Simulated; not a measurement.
# Enthalpy of formation of some solids

Method: Hartree–Fock (unnamed code, PAW). References are measured values at room or unstated temperature, uncorrected unless marked, so that the deviations hold thermal and zero-point effects besides the level's error.

Values in eV/atom.

```tsv
solid	reference	Hartree–Fock	deviation (eV/atom)
zinc-blende GaSb	-0.22	-0.557	-0.337
antifluorite Mg2Si	-0.269	-0.364	-0.095
zinc-blende GaAs	-0.37	-0.790	-0.420
CsCl-type AuZn (cubic form, which distorts at low temperature)	-0.235	-0.220	+0.015
C11b MoSi2	-0.496	-0.093	+0.403
zinc-blende InSb	-0.16	-0.701	-0.541
antifluorite Mg2Ge	-0.398	-0.532	-0.134
zinc-blende InAs	-0.31	-0.827	-0.517
```

Over these 8 solids the mean deviation is -0.203 eV/atom, the mean absolute deviation 0.308 eV/atom (median 0.370 eV/atom), and the worst case zinc-blende InSb at -0.541 eV/atom; the value is below the reference in 6 of 8 cases.

Spin–orbit coupling is left out, also for the solids with elements from indium on (zinc-blende GaSb, CsCl-type AuZn, zinc-blende InSb, zinc-blende InAs); its size isn't shown.

Exact exchange on metals is sensitive to the k mesh. Formation is from the elements' reference phases, gases as molecules.

Differences are worked out from the printed values.

Each level is taken at its own relaxed cell. Caveats: an element that serves as reference has a cell well above its measured volume (CsCl-type AuZn, and most of all zinc-blende GaAs, InAs, GaSb and InSb: Hartree–Fock, which lacks dispersion, drives the layers of arsenic and antimony far apart, to 42.6 and 60.7 Å3/atom, and makes these semimetals insulators, so that these four values are taken against swollen elements); symmetry holds this phase in the static calculation, where it need not be a minimum (CsCl-type AuZn); the cell is over a tenth larger than the published one: the level's own overestimate first of all, though another phase or state, or a fault of the published cell, is possible (CsCl-type AuZn). The unnamed code's density-functional and Hartree–Fock values are scalar-relativistic unless marked +SOC, with PAW data made under PBE.

The unnamed code's runs of these crystals have no spin polarisation.

Not in this set, of the solids of all kinds but layered and molecular ones with a reference value in our tables and a result at some level: 371 for no value at Hartree–Fock (not run, a failed fit, an unstable or unbound cell, or a value held back for tests); 222 for a reference of another kind, counted apart; 22 for a run that failed a test (Hartree–Fock); 10 for sources at odds; 3 for a doubt noted on the run at Hartree–Fock; 2 for a high-temperature or high-pressure phase. These can be a level's best or worst cases. At least 130 more with a reference value are held back for tests. Solids without a released value at any level aren't counted. Sums of energies from LAMMPS, tight-binding programs and other DFT programs aren't taken. The metals Ce to Yb are counted apart.

References as tabulated in Zhang et al. (2018), doi:10.1038/s41524-018-0065-z; Wang et al. (2021), doi:10.1038/s41598-021-94550-5; Nepal et al. (2020), arXiv:2007.11150.
